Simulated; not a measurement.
With the unnamed program at the r²SCAN level (PAW), Ag2O in the cubic phase (Pn-3m; Ag on 4c, O on 2a) relaxes to a = 4.757 Å. Ag has 2 nearest neighbours from 2.06 Å (linear); O has 4 nearest neighbours from 2.06 Å (tetrahedral). Its formation energy from the elements is -136 meV/atom, with no fitted shifts.

The Kohn–Sham gap is 0.24 eV (direct). The valence maximum lies at Γ and the conduction minimum at Γ. The screened hybrid HSE06 puts the gap at 1.14 eV. Gap from r²SCAN with spin–orbit coupling: 0.10 eV. Electrons at the band edge weigh 0.52 mₑ (isotropic).

The bulk modulus is 82.7 GPa. The relaxed-ion elastic constants in GPa are C11 = 83.7, C12 = 82.4, C44 = -0.9. Perturbation theory gives ε∞ = 6.33. Letting the ions move raises it to ε0 = 6.96. Born charges are Ag +0.81, O -1.63 e. Without the LO–TO term the highest mode at Γ lies at 549 cm⁻¹. Bader charges are Ag +0.51, O -1.02 e.

Measured, for comparison: gap (eV) 1.20 [photoconductivity; temperature not stated; as given in Jiangang He, Cesare Franchini, Journal of Physics Condensed Matter (2017), arXiv:1706.08159] against 0.24 (0.10 with spin–orbit coupling); HSE06 1.14; a (Å) 4.745 [0 K or low temperature; 15 K; as given in M. K. Gupta, R. Mittal, S. L. Chaplot et al., Journal of Applied Physics (2014), arXiv:1311.4701] against 4.757; ΔH_f (eV/atom) -0.11 [room temperature; 298 K; as given in arXiv:1811.08952] against -0.14. The calculation is for a static lattice.

Symmetry was held in the r²SCAN relaxation. No spin polarisation was allowed. The references are the lowest solids computed at this level, not always the standard phases (solids in place of the gases). Spin–orbit coupling is left out wherever it is not named.

Potentials: the later of the program's two PAW sets.
